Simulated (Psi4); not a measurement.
# ClF (chlorine monofluoride): a chain of runs

We compute a geometry optimisation (HF/pcseg-1), then the harmonic vibrations, then a single-point energy (CCSD(T)/cc-pVDZ) of ClF (chlorine monofluoride). 

The calculation is run with Psi4 1.11.

**Experimental background.**

NIST CCCBDB quotes, for the gas: dipole moment 0.88 D.

The results are compared with them further down.

## (1) The system as given

ClF has 2 atoms, charge 0, and is taken as a singlet. As SMILES, `FCl`. The coordinates come from a GFN2-xTB relaxation. The run starts from this shape.

Bond lengths: F1–Cl2 1.682 Å.

## (2) A structure relaxation at HF/pcseg-1 (density fitting) (run 1)

Contents of clf.dat:

```
memory 1600 MB

molecule {
  F      0.00000000     0.00000000     0.00000000
  Cl     0.00000000     0.00000000     3.17899177
  units bohr
}

set basis pcseg-1
set geom_maxiter 60

result, w = optimize("hf", return_wfn=True)
```

Launch:

```console
$ psi4 -i clf.dat -o clf.out -n 1
```

clf.out:

```text
[...]
  Running in c2v symmetry.
[...]
  Nuclear repulsion =   48.128466844064846
[...]
  Multiplicity = 1
[...]
  Nalpha       = 13
  Nbeta        = 13
[...]
    Number of basis functions: 32
[...]
   @DF-RHF iter   1:  -558.75112752849475   -3.81608e-01   1.15130e-02 DIIS/ADIIS
[...]
   @DF-RHF iter   7:  -558.77407718435109   -4.54747e-13   8.48972e-09 DIIS
[...]
  @DF-RHF Final Energy:  -558.77407718435109
   => Energetics <=
    Nuclear Repulsion Energy =             49.6210583098925540
    One-Electron Energy =                -872.5202504851968115
    Two-Electron Energy =                 264.1251149909531364
    Total Energy =                       -558.7740771843511993
[...]
 Multipole Moments:
 ------------------------------------------------------------------------------------
     Multipole            Electronic (a.u.)      Nuclear  (a.u.)        Total (a.u.)
 ------------------------------------------------------------------------------------
 L = 1.  Multiply by 2.5417464519 to convert [e a0] to [Debye]
 Dipole X            :          0.0000000            0.0000000            0.0000000
 Dipole Y            :          0.0000000            0.0000000            0.0000000
 Dipole Z            :          0.0873055            0.4715376            0.5588432
 Magnitude           :                                                    0.5588432
[...]
  -Total Gradient:
     Atom            X                  Y                   Z
    ------   -----------------  -----------------  -----------------
       1       -0.000000000000     0.000000000000    -0.000114441839
       2        0.000000000000     0.000000000000     0.000114441838
[...]
```

On the terminal:

```text
Optimizer: Optimization complete!
```

Run time: 3.3 s. Hardware: 1 thread of AMD EPYC 7R43 (Zen 3), shared host; peak memory 0.22 GiB.

The path in brief:

```csv
step,energy from the first frame kept (eV),largest force (eV/Å)
0,0.0000,1.5584
1,-0.0399,0.3055
2,-0.0413,0.0432
3,-0.0413,0.0059
```

After the run. Bond lengths: F1–Cl2 1.632 Å.

## (3) The harmonic vibrations at HF/pcseg-1 (density fitting) (run 2)

Contents of clf.inp:

```
memory 1.6 GB

molecule molecule1 {
  0 1
  F
  Cl 1 R2

  R2 = 1.631648
  units angstrom
}

set globals {
  reference                  rhf
  t                          400.0
  rotational_symmetry_number 1
}

freq('hf/pcseg-1')
```

Launch:

```console
$ psi4 clf.inp clf.out -n 1
```

clf.out:

```text
[...]
  Running in c2v symmetry.
[...]
  Nuclear repulsion =   49.621066083193185
[...]
  Multiplicity = 1
[...]
  Nalpha       = 13
  Nbeta        = 13
[...]
    Number of basis functions: 32
[...]
   @DF-RHF iter   1:  -558.75270303118032   -2.97168e-01   1.15233e-02 ADIIS/DIIS
[...]
  -Total Gradient:
     Atom            X                  Y                   Z
    ------   -----------------  -----------------  -----------------
       1        0.000000000000     0.000000000000    -0.000114262070
       2        0.000000000000    -0.000000000000     0.000114262069
[...]
   @DF-RHF iter  10:  -558.77407718433267   -6.48015e-12   9.08451e-09 DIIS
[...]
    Orbital Energies [Eh]
    ---------------------
    Doubly Occupied:
       1A1  -104.906070     2A1   -26.335249     3A1   -10.639783
       4A1    -8.120629     1B2    -8.114560     1B1    -8.114560
       5A1    -1.648124     6A1    -1.106467     2B2    -0.727985
       2B1    -0.727985     7A1    -0.699721     3B2    -0.496938
       3B1    -0.496938
[...]
  @DF-RHF Final Energy:  -558.77407718433267
   => Energetics <=
    Nuclear Repulsion Energy =             49.6210660831931847
    One-Electron Energy =                -872.5202666085560850
    Two-Electron Energy =                 264.1251233410301893
    Total Energy =                       -558.7740771843326684
[...]
  ==> Harmonic Vibrational Analysis <==
[...]
  Freq [cm^-1]                 877.5899
[...]
  IR activ [km/mol]            36.6825
[...]
  Total E_0, Enthalpy at 0 [K]                                                         -558.77207789 [Eh]
[...]
  Total H, Enthalpy at  400.00 [K]                                                     -558.76746657 [Eh]
[...]
  Total G, Gibbs energy at  400.00 [K]                                                 -558.80201355 [Eh]
[...]
```

It took 3 s on 1 thread of AMD EPYC 7R43 (Zen 3), shared host; peak memory 0.22 GiB.

## (4) The energy at CCSD(T)/cc-pVDZ (run 3)

Contents of clf.xyz:

```xyz
2
ClF
F      0.000000     0.000000     0.032788
Cl     0.000000     0.000000     1.664436
```

Contents of run.py:

```python
import psi4

psi4.set_memory(1600000000)
psi4.set_num_threads(1)
psi4.core.set_output_file('output.dat', False)

with open('clf.xyz') as f:
    atoms = ''.join(f.readlines()[2:])
mol = psi4.geometry('0 1\n' + atoms + '')

psi4.set_options({
    'basis': 'cc-pVDZ',
    'reference': 'rhf',
    'scf_type': 'pk',
    'freeze_core': True,
})

e_tot = psi4.energy("ccsd(t)", molecule=mol)
print('E =', round(e_tot, 9))
for k, v in sorted(psi4.core.scalar_variables().items()):
    print(f'{k:45s} {v:18.10f}')
```

Launch:

```console
$ python run.py
```

output.dat:

```text
[...]
  Running in c2v symmetry.
[...]
  Nuclear repulsion =   49.621066083193185
[...]
  Multiplicity = 1
[...]
  Nalpha       = 13
  Nbeta        = 13
[...]
    Number of basis functions: 32
[...]
   @RHF iter   1:  -558.82407472504701   -3.29563e-01   1.16206e-02 ADIIS/DIIS
[...]
   @RHF iter  10:  -558.84424575895878   -2.72848e-12   7.26826e-09 DIIS
[...]
  @RHF Final Energy:  -558.84424575895878
   => Energetics <=
    Nuclear Repulsion Energy =             49.6210660831931847
    One-Electron Energy =                -872.6650902887467964
    Two-Electron Energy =                 264.1997784465948484
    Total Energy =                       -558.8442457589587775
[...]
 Multipole Moments:
 ------------------------------------------------------------------------------------
     Multipole            Electronic (a.u.)      Nuclear  (a.u.)        Total (a.u.)
 ------------------------------------------------------------------------------------
 L = 1.  Multiply by 2.5417464519 to convert [e a0] to [Debye]
 Dipole X            :          0.0000000            0.0000000            0.0000000
 Dipole Y            :          0.0000000            0.0000000            0.0000000
 Dipole Z            :          0.0814444            0.4715376            0.5529820
 Magnitude           :                                                    0.5529820
[...]
      * MP2 total energy                      = -559.170422208161767
[...]
      * CCSD total energy                     = -559.186754298987353
[...]
      * CCSD(T) total energy                  = -559.193361026160801
```

Standard output:

```text
E = -559.193361026
(T) CORRECTION ENERGY                              -0.0066067272
CC D1 DIAGNOSTIC                                    0.0318963509
CC D2 DIAGNOSTIC                                    0.1765713301
CC NEW D1 DIAGNOSTIC                                0.0318963509
CC T1 DIAGNOSTIC                                    0.0098654344
CCSD CORRELATION ENERGY                            -0.3425085400
CCSD DOUBLES ENERGY                                -0.3425085400
CCSD ITERATIONS                                    13.0000000000
CCSD OPPOSITE-SPIN CORRELATION ENERGY              -0.2655182518
CCSD SAME-SPIN CORRELATION ENERGY                  -0.0769902882
CCSD SINGLES ENERGY                                 0.0000000000
CCSD TOTAL ENERGY                                -559.1867542990
CCSD(T) CORRELATION ENERGY                         -0.3491152672
CCSD(T) TOTAL ENERGY                             -559.1933610262
CURRENT CORRELATION ENERGY                         -0.3491152672
CURRENT ENERGY                                   -559.1933610262
CURRENT REFERENCE ENERGY                         -558.8442457590
DD SOLVATION ENERGY                                 0.0000000000
HF KINETIC ENERGY                                 558.8809736874
HF POTENTIAL ENERGY                             -1117.7252194464
HF TOTAL ENERGY                                  -558.8442457590
HF VIRIAL RATIO                                     1.9999342831
MP2 CORRELATION ENERGY                             -0.3261764492
MP2 DOUBLES ENERGY                                 -0.3261764492
MP2 OPPOSITE-SPIN CORRELATION ENERGY               -0.2407919774
MP2 SAME-SPIN CORRELATION ENERGY                   -0.0853844718
MP2 SINGLES ENERGY                                 -0.0000000000
MP2 TOTAL ENERGY                                 -559.1704222082
NUCLEAR REPULSION ENERGY                           49.6210660832
ONE-ELECTRON ENERGY                              -872.6650902887
PCM POLARIZATION ENERGY                             0.0000000000
PE ENERGY                                           0.0000000000
SCF ITERATION ENERGY                             -558.8442457590
SCF ITERATIONS                                     10.0000000000
SCF TOTAL ENERGY                                 -558.8442457590
TWO-ELECTRON ENERGY                               264.1997784466
```

Wall time 5.1 s (1 thread of AMD EPYC 7R43 (Zen 3), shared host); peak memory 0.28 GiB.

## (5) Summary of results

| quantity | value |
| --- | --- |
| run 1, HF/pcseg-1: total energy at the end | -558.77408 Eh |
| run 1, HF/pcseg-1: dipole moment | 1.42 D |
| run 1, HF/pcseg-1: HOMO energy | -13.52 eV |
| run 1, HF/pcseg-1: LUMO energy | 1.60 eV |
| run 1, HF/pcseg-1: HOMO–LUMO gap | 15.12 eV |
| run 1, HF/pcseg-1: bond length | 1.632 Å |
| run 2, HF/pcseg-1: harmonic wavenumber | 878 cm⁻¹ |
| run 2, HF/pcseg-1: zero-point energy | 5.2 kJ/mol |
| run 2, HF/pcseg-1: ideal-gas entropy at 400 K (symmetry number 1 as used) | 54.2 cal/(mol K) |
| run 3, CCSD(T)/cc-pVDZ: total energy | -559.19336 Eh |
| run 3, CCSD(T)/cc-pVDZ: HOMO energy (Hartree–Fock orbitals) | -13.37 eV |
| run 3, CCSD(T)/cc-pVDZ: LUMO energy (Hartree–Fock orbitals) | 1.99 eV |
| run 3, CCSD(T)/cc-pVDZ: HOMO–LUMO gap (Hartree–Fock orbitals) | 15.36 eV |
| run 3, CCSD(T)/cc-pVDZ: correlation energy (6 core orbitals frozen) | -349.1 mEh |
| run 3, CCSD(T)/cc-pVDZ: (T) correction | -6.61 mEh |
| run 3, CCSD(T)/cc-pVDZ: T1 diagnostic | 0.010 |

What this shows: The optimisation (run 1, HF/pcseg-1) took 4 steps and changed the energy by -0.041 eV. The one mode (run 2, HF/pcseg-1) is real, so the shape is a minimum at this level. At HF/pcseg-1: The measured dipole moment is 0.88 D (NIST CCCBDB); the computed value is 0.54 D (61 %) too high. The triples (run 3, CCSD(T)/cc-pVDZ) make up 1.9 % of the correlation energy.
